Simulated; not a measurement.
With DFT-PBE with PAW potentials, CuI in the zinc blende structure (F-43m) relaxes to a = 6.079 Å. Cu has 4 nearest neighbours from 2.63 Å (tetrahedral); I has 4 nearest neighbours from 2.63 Å (tetrahedral). Against the elements it lies at -0.14 eV/atom, with no fitted shifts.

The Kohn–Sham gap is 1.10 eV (direct). The valence maximum lies at Γ and the conduction minimum at Γ. The screened hybrid HSE06 puts the gap at 2.61 eV. Gap from PBE with spin–orbit coupling: 0.95 eV. The electron mass is 0.15 mₑ (isotropic).

An equation-of-state fit gives a bulk modulus of 39.0 GPa. The relaxed-ion elastic constants in GPa are C11 = 50.8, C12 = 33.1, C44 = 21.7. The elastic constants imply a Debye temperature near 180 K. Perturbation theory gives ε∞ = 6.37. Letting the ions move raises it to ε0 = 8.08. Born charges are Cu +1.11, I -1.11 e. The phonon dispersion is stable (no imaginary branch). Without the LO–TO term the highest mode at Γ lies at 3.67 THz. Bader charges are Cu +0.31, I -0.31 e.

Measured, for comparison: gap (eV) 3.12 [temperature not stated; as given in arXiv:2211.14644] against 1.10 (0.95 with spin–orbit coupling); HSE06 2.61; a (Å) 6.053 [temperature not stated; as given in arXiv:2305.18931] against 6.079; B₀ (GPa) 36.6 [temperature not stated; as given in Abhijith M. Gopakumar, M. K. Gupta, R. Mittal et al., Physical Chemistry Chemical Physics (2017), arXiv:1612.07068] against 39.0. The calculation is for a static lattice.

The PBE relaxation kept the symmetry of its start. No spin polarisation was allowed. The references are the lowest solids computed at this level, not always the standard phases. Spin–orbit coupling is left out wherever it is not named.

Potentials: the later of the program's two PAW sets.
